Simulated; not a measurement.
# AlBH (doublet): one geometry, many settings at distance B1–Al2 = 3.396 Å

Aim: run AlBH (doublet) at one geometry under a spread of methods and options, and see what each costs and gives.

Computed with an electronic-structure code, Gaussian basis. Level: the settings change from run to run.

15 further runs of the same task are left out: 10 that didn't finish, 5 set aside as unsound or not needed.

### 1 The geometry

The geometry derives from a PBE0/def2-TZVP stationary point (not a proven minimum). One bond is set to the value named and the two fragments are kept rigid.

3 atoms, charge 0, spin multiplicity 2.

Atoms are counted from 1 here; the program's logs count them from 0.

Bond lengths: B1–H3 1.196 Å.

### 2 CCSD(T) on ROHF/6-31G

Input file in.yaml:

```yaml
crystal:
  periodic: [false, false, false]
  atoms:
    - {symbol: B, position_ang: [0.000000, -0.103742, 0.739445]}
    - {symbol: Al, position_ang: [0.000000, -0.009830, -2.655256]}
    - {symbol: H, position_ang: [0.000000, 0.113573, 1.915810]}
basis:
  gaussian: {orbitals: 6-31G}
magnetization: {spin_polarized: false, initial_magnetization: 1}
correlation: {method: ccsd_t, electrons: valence}
```

Started as:

```sh
$ dft run in.yaml --threads 1 --pin off --events-out ev --progress --plain --max-ram 2393MiB
```

What it wrote, shortened:

```text
Functional definition: HF
  name "HF"
  cite "Fock, Z. Phys. 61, 126 (1930) doi:10.1007/BF01340294"
  parent pbe
[...]
296 factors; integrals over basis functions are off by at most 2.7e-4 eV
[...]
mean field -7264.69697850 eV, -266.9726897713 hartree, gradient 2.3e-6 eV, S^2 0.750000; 18 other end points of the search recorded, 0 dependent functions left out
[...]
determinant -7264.69697850 eV, -266.9726897713 hartree, with singles and doubles -7267.21750111 eV, -267.0653172687 hartree
determinant -7264.69340249 eV, -266.9725583553 hartree, with singles and doubles -7267.21146893 eV, -267.0650955902 hartree
determinant -7264.04910356 eV, -266.9488808066 hartree, with singles and doubles -7267.01104188 eV, -267.0577300321 hartree
determinant -7264.04406244 eV, -266.9486955486 hartree, with singles and doubles -7267.05558792 eV, -267.0593670687 hartree
determinant -7263.86967830 eV, -266.9422870499 hartree, with singles and doubles -7266.47358127 eV, -267.0379787191 hartree
determinant -7261.46329656 eV, -266.8538541518 hartree, with singles and doubles -7265.40679404 eV, -266.9987750112 hartree
determinant -7261.43433266 eV, -266.8527897483 hartree, with singles and doubles -7265.37248709 eV, -266.9975142543 hartree
determinant -7259.48636621 eV, -266.7812033015 hartree, with singles and doubles -7264.62375918 eV, -266.9699990111 hartree
determinant -7264.69697850 eV, -266.9726897713 hartree, with singles and doubles -7267.23891789 eV, -267.0661043211 hartree
determinant -7264.69340249 eV, -266.9725583553 hartree, with singles and doubles -7267.22956601 eV, -267.0657606457 hartree
determinant -7264.04910356 eV, -266.9488808066 hartree, with singles and doubles -7267.04630016 eV, -267.0590257499 hartree
determinant -7264.04406244 eV, -266.9486955486 hartree, with singles and doubles -7267.08819752 eV, -267.0605654497 hartree
6 core orbitals not correlated: weight in the atoms' cores, before any rotation towards them, 1.000 or more for the frozen orbitals, at most 0.000 for the correlated occupied ones
reference -7264.69697850 eV, -266.9726897713 hartree; 4, 3 occupied and 14, 15 virtual orbitals, 296 factors
second order -1.54844125 eV of doubles, -0.00370404 eV of singles
cycle   1  -2.54193846 eV  change    9.4e-7 eV  update   5.7e-6
perturbative correction -0.05521979 eV, -0.0020292897 hartree
Total energy: -7267.29413674 eV, -267.0681335764 hartree
```

It took 2 s on 1 thread of Arm Neoverse V2, shared host.

From the report: correlation -2.5972 eV; T1 0.075; largest double amplitude 0.11.

### 3 BCCD/6-31G

in.yaml: that of step 2 with these lines changed.

```diff
@@ -9,2 +9,4 @@
 magnetization: {spin_polarized: false, initial_magnetization: 1}
-correlation: {method: ccsd_t, electrons: valence}
+hamiltonian: {xc: {name: PBE0}}
+correlation: {method: bccd, electrons: valence}
+accuracy: high
```

Same command.

What it wrote, shortened:

```text
Functional definition: PBE0
  name "PBE0"
  cite "Adamo & Barone, J. Chem. Phys. 110, 6158 (1999) doi:10.1063/1.478522"
  cite "Perdew, Burke & Ernzerhof, Phys. Rev. Lett. 77, 3865 (1996) doi:10.1103/PhysRevLett.77.3865"
  parent pbe
[...]
505 factors; integrals over basis functions are off by at most 2.6e-9 eV
[...]
mean field -7278.62552206 eV, -267.4845543063 hartree, gradient 1.8e-8 eV, S^2 0.750000; 11 other end points of the search recorded, 0 dependent functions left out
[...]
6 core orbitals not correlated: weight in the atoms' cores, before any rotation towards them, 1.000 or more for the frozen orbitals, at most 0.000 for the correlated occupied ones
reference -7264.08301277 eV, -266.9501269471 hartree; 4, 3 occupied and 14, 15 virtual orbitals, 505 factors
second order -2.01359797 eV of doubles, -0.16662879 eV of singles
cycle   1  -2.50900689 eV  change   -6.4e-1 eV  update   9.6e-2
[...]
cycle  50  -3.08383999 eV  change   1.5e-10 eV  update  3.0e-10
WARN: these amplitudes may be one of several solutions (largest doubles amplitude 0.13, level shift 2.58 eV)
Total energy: -7267.16685277 eV, -267.0634559765 hartree
```

Run time: 12 s. Hardware: 1 thread of Arm Neoverse V2, shared host.

From the report: correlation -3.0838 eV; largest double amplitude 0.13. The report flags that the cluster equations may have other roots.

### 4 CCSD on ROHF/cc-pVDZ

in.yaml: that of step 3 with these lines changed.

```diff
@@ -7,6 +7,4 @@
 basis:
-  gaussian: {orbitals: 6-31G}
+  gaussian: {orbitals: cc-pVDZ}
 magnetization: {spin_polarized: false, initial_magnetization: 1}
-hamiltonian: {xc: {name: PBE0}}
-correlation: {method: bccd, electrons: valence}
-accuracy: high
+correlation: {method: ccsd, electrons: all}
```

Launched as before.

What it wrote, shortened:

```text
Functional definition: HF
  name "HF"
  cite "Fock, Z. Phys. 61, 126 (1930) doi:10.1007/BF01340294"
  parent pbe
[...]
359 factors; integrals over basis functions are off by at most 6.9e-4 eV
[...]
mean field -7265.49762707 eV, -267.0021130638 hartree, gradient 2.9e-10 eV, S^2 0.750000; 19 other end points of the search recorded, 0 dependent functions left out
[...]
determinant -7265.49762707 eV, -267.0021130638 hartree, with singles and doubles -7269.43413558 eV, -267.1467770830 hartree
determinant -7265.49322795 eV, -267.0019513991 hartree, with singles and doubles -7269.42778770 eV, -267.1465438027 hartree
determinant -7264.98508169 eV, -266.9832773684 hartree, with singles and doubles -7269.17003596 eV, -267.1370716012 hartree
determinant -7264.98368578 eV, -266.9832260697 hartree, with singles and doubles -7269.20592600 eV, -267.1383905357 hartree
[...]
determinant -7262.39026120 eV, -266.8879194743 hartree, with singles and doubles -7267.31146509 eV, -267.0687703813 hartree
determinant -7262.35831098 eV, -266.8867453253 hartree, with singles and doubles -7267.26897777 eV, -267.0672090011 hartree
determinant -7265.49762707 eV, -267.0021130638 hartree, with singles and doubles -7269.44018749 eV, -267.1469994866 hartree
determinant -7265.49322795 eV, -267.0019513991 hartree, with singles and doubles -7269.43213863 eV, -267.1467036967 hartree
determinant -7264.98508169 eV, -266.9832773684 hartree, with singles and doubles -7269.22800261 eV, -267.1392018361 hartree
determinant -7264.98368578 eV, -266.9832260697 hartree, with singles and doubles -7269.26422195 eV, -267.1405328725 hartree
reference -7265.49762707 eV, -267.0021130638 hartree; 10, 9 occupied and 27, 28 virtual orbitals, 359 factors
second order -2.74996734 eV of doubles, -0.04768358 eV of singles
cycle   1  -3.94255732 eV  change    3.1e-6 eV  update   5.5e-6
Total energy: -7269.44018440 eV, -267.1469993730 hartree
```

Wall time 9 s (1 thread of Arm Neoverse V2, shared host).

From the report: correlation -3.9426 eV; T1 0.032; largest double amplitude 0.08.

### 5 CASSCF(1,3)/6-31G

in.yaml: that of step 4 with these lines changed.

```diff
@@ -7,4 +7,4 @@
 basis:
-  gaussian: {orbitals: cc-pVDZ}
+  gaussian: {orbitals: 6-31G}
 magnetization: {spin_polarized: false, initial_magnetization: 1}
-correlation: {method: ccsd, electrons: all}
+correlation: {active_space: {window: {electrons: 1, orbitals: 3}}}
```

Same command.

What it wrote, shortened:

```text
Functional definition: HF
  name "HF"
  cite "Fock, Z. Phys. 61, 126 (1930) doi:10.1007/BF01340294"
  parent pbe
[...]
296 factors; integrals over basis functions are off by at most 2.7e-4 eV
[...]
mean field -7264.69697850 eV, -266.9726897713 hartree, gradient 2.3e-6 eV, S^2 0.750000; 14 other end points of the search recorded, 0 dependent functions left out
reference -7264.69697850 eV, -266.9726897713 hartree; 10, 9 occupied and 14, 15 virtual orbitals, 296 factors
state -7264.69697850 eV, -266.9726897713 hartree
Total energy: -7264.69697850 eV, -266.9726897713 hartree
```

Run time: 0.69 s. Hardware: 1 thread of Arm Neoverse V2, shared host.

From the report: 3 determinants; active occupations 1.00, 0.00, 0.00. With so small a space the active step adds no correlation: the energy is the mean field's.

### 6 BCCD(T) on UHF/6-31G

in.yaml: that of step 5 with these lines changed.

```diff
@@ -8,3 +8,4 @@
   gaussian: {orbitals: 6-31G}
-magnetization: {spin_polarized: false, initial_magnetization: 1}
-correlation: {active_space: {window: {electrons: 1, orbitals: 3}}}
+magnetization: {spin_polarized: true, initial_magnetization: 1}
+correlation: {method: bccd_t, electrons: outside_noble_gas}
+accuracy: high
```

The command is unchanged.

What it wrote, shortened:

```text
Functional definition: HF
  name "HF"
  cite "Fock, Z. Phys. 61, 126 (1930) doi:10.1007/BF01340294"
  parent pbe
[...]
505 factors; integrals over basis functions are off by at most 2.6e-9 eV
[...]
mean field -7264.81390163 eV, -266.9769866170 hartree, gradient 1.6e-8 eV, S^2 1.144755; 40 other end points of the search recorded, 0 dependent functions left out
determinant -7264.81390163 eV, -266.9769866170 hartree, with singles and doubles -7267.17247093 eV, -267.0636624401 hartree
determinant -7264.80473774 eV, -266.9766498504 hartree, with singles and doubles -7267.17046658 eV, -267.0635887819 hartree
determinant -7264.80283251 eV, -266.9765798345 hartree, with singles and doubles -7267.19154594 eV, -267.0643634340 hartree
determinant -7264.79318364 eV, -266.9762252450 hartree, with singles and doubles -7267.17537653 eV, -267.0637692192 hartree
[...]
determinant -7264.56291234 eV, -266.9677629309 hartree, with singles and doubles -7267.01466349 eV, -267.0578631237 hartree
determinant -7264.13754996 eV, -266.9521311516 hartree, with singles and doubles -7267.07524050 eV, -267.0600892877 hartree
determinant -7264.02461507 eV, -266.9479808710 hartree, with singles and doubles -7267.09932359 eV, -267.0609743249 hartree
6 core orbitals not correlated: weight in the atoms' cores, before any rotation towards them, 1.000 or more for the frozen orbitals, at most 0.000 for the correlated occupied ones
reference -7264.70349060 eV, -266.9729290868 hartree; 4, 3 occupied and 14, 15 virtual orbitals, 505 factors
second order -1.54488629 eV of doubles, -0.00000000 eV of singles
cycle   1  -2.56134282 eV  change   -2.6e-2 eV  update   4.9e-2
[...]
cycle  50  -2.50007325 eV  change   6.4e-11 eV  update  7.4e-10
perturbative correction -0.07800166 eV, -0.0028665082 hartree
Total energy: -7267.28156552 eV, -267.0676715924 hartree
```

Run time: 6.5 s. Hardware: 1 thread of Arm Neoverse V2, shared host.

From the report: ⟨S²⟩ of the determinant 0.752 (pure doublet: 0.75); correlation -2.5781 eV; largest double amplitude 0.13.

### 7 CCSDT(Q)/def2-SVP

Input file in.yaml:

```yaml
crystal:
  periodic: [false, false, false]
  atoms:
    - {symbol: B, position_ang: [0.000000, -0.103742, 0.739445]}
    - {symbol: Al, position_ang: [0.000000, -0.009830, -2.655256]}
    - {symbol: H, position_ang: [0.000000, 0.113573, 1.915810]}
basis:
  gaussian: {orbitals: def2-SVP}
magnetization: {spin_polarized: false, initial_magnetization: 1}
hamiltonian: {xc: {name: B3LYP}}
correlation: {method: ccsdt_q, electrons: outside_noble_gas}
output: {forces: true}
```

Launched as before.

What it wrote, shortened:

```text
Functional definition: B3LYP
  name "B3LYP"
  cite "Stephens, Devlin, Chabalowski & Frisch, J. Phys. Chem. 98, 11623 (1994) doi:10.1021/j100096a001"
  cite "Becke, Phys. Rev. A 38, 3098 (1988) doi:10.1103/PhysRevA.38.3098"
  cite "Lee, Yang & Parr, Phys. Rev. B 37, 785 (1988) doi:10.1103/PhysRevB.37.785"
  cite "Vosko, Wilk & Nusair, Can. J. Phys. 58, 1200 (1980) doi:10.1139/p80-159"
[...]
586 factors; integrals over basis functions are off by at most 1.5e-7 eV
[...]
mean field -7281.58820704 eV, -267.5934309708 hartree, gradient 1.5e-6 eV, S^2 0.750000; 12 other end points of the search recorded, 0 dependent functions left out
[...]
6 core orbitals not correlated: weight in the atoms' cores, before any rotation towards them, 1.000 or more for the frozen orbitals, at most 0.000 for the correlated occupied ones
reference -7261.89470124 eV, -266.8697079815 hartree; 4, 3 occupied and 27, 28 virtual orbitals, 586 factors
second order -3.04346014 eV of doubles, -0.20302998 eV of singles
cycle   1  -3.54468943 eV  change   -7.7e-1 eV  update   9.6e-2
[...]
cycle  51  -4.37839179 eV  change  -1.1e-11 eV  update   4.1e-9
perturbative correction -0.01526628 eV, -0.0005610254 hartree
WARN: these amplitudes may be one of several solutions (largest doubles amplitude 0.20, level shift 3.20 eV)
[...]
Total energy: -7266.28835931 eV, -267.0311719374 hartree
Atom 0 at     0.000000    -0.103742     0.739445 Å, force    -0.000000    -0.200550    -1.656421 eV/Å
Atom 1 at     0.000000    -0.009830    -2.655256 Å, force    -0.000000    -0.003198     0.886734 eV/Å
Atom 2 at     0.000000     0.113573     1.915810 Å, force     0.000000     0.203748     0.769687 eV/Å
Dipole moment:     0.000000     0.049482     0.027495 e Å
```

Run time: 69 s. Hardware: 1 thread of Arm Neoverse V2, shared host; peak memory 0.52 GiB.

From the report: correlation -4.3937 eV; T1 0.046; largest double amplitude 0.20. The orbitals are Kohn-Sham ones, so correlation energy and T1 don't compare with those on Hartree-Fock orbitals. The report flags that the cluster equations may have other roots.

### 8 All runs side by side

Where basis and cores are those of an earlier FCI/6-31G run (-7267.3400 eV), and the state is the same kind, the miss against it is given. † marks a result that the program doubts.

```tsv
level	correlated	functions	energy (eV)	from FCI (meV)	time
CCSD(T) on ROHF/6-31G	valence	24	-7267.2941	45.9	2 s
BCCD/6-31G (on PBE0 orbitals) †	valence	24	-7267.1669	173.2	12 s
CCSD on ROHF/cc-pVDZ	all	37	-7269.4402		9 s
CASSCF(1,3)/6-31G		24	-7264.6970	2643.1	0.69 s
BCCD(T) on UHF/6-31G	outside noble gas	24	-7267.2816	58.5	6.5 s
CCSDT(Q)/def2-SVP (on B3LYP orbitals) †	outside noble gas	37	-7266.2884		69 s
```

### 9 Outcome

```
quantity                                          value
    runs                                              6
quickest                      CASSCF(1,3)/6-31G, 0.69 s
 slowest  CCSDT(Q)/def2-SVP (on B3LYP orbitals) †, 69 s
```

**Reading.** Total energies in different bases, with other cores or another treatment of relativity can't be set against each other. CCSDT(Q)/def2-SVP (on B3LYP orbitals) † took 99 times as long as CASSCF(1,3)/6-31G; the jobs differ in more than the method. Among the correlated runs with a miss given, it spans +46 to +173 meV. Hartree-Fock, CASSCF and CASCI lack dynamic correlation by design. Cores frozen from Kohn-Sham orbitals shift the total energy.
